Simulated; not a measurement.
In plane-wave PAW HSE06, BAs in the zinc blende structure (F-43m) relaxes to a = 4.772 Å. B has 4 nearest neighbours from 2.07 Å (tetrahedral); As has 4 nearest neighbours from 2.07 Å (tetrahedral).

It is gapped at this level: 1.82 eV (indirect). The valence maximum lies at Γ and the conduction minimum on the Γ–X line, 80 % of the way from Γ (6 equivalent valleys).

An equation-of-state fit gives a bulk modulus of 146 GPa. Bader charges are B +0.19, As -0.19 e.

Measured, for comparison: gap (eV) 1.82 [indirect, absorption edge; room temperature; sources disagree; as given in Joon Sang Kang, Man Li, Huan Wu et al., Applied Physics Letters (2019), arXiv:1911.11281] against 1.82 (no spin–orbit coupling); a (Å) 4.777 [room temperature; as given in M J Lucero, T M Henderson, G E Scuseria, Journal of Physics Condensed Matter (2012), arXiv:1111.4515] against 4.772; B₀ (GPa) 142 [temperature not stated; as given in PMC11618452 (zinc blende boron arsenide), quoting Tian et al.] against 146. The calculation is for a static lattice.

The HSE06 relaxation kept the symmetry of its start. The volume had moved by 17 % from a guessed starting cell, nearly all of it in a PBEsol relaxation run beforehand. The hybrid was solved on a coarse mesh, the path and, where they were found, the r²SCAN edge points; its band edges are the extreme levels among these. Spin–orbit coupling is left out wherever it is not named.

Potentials: the later of the program's two PAW sets.
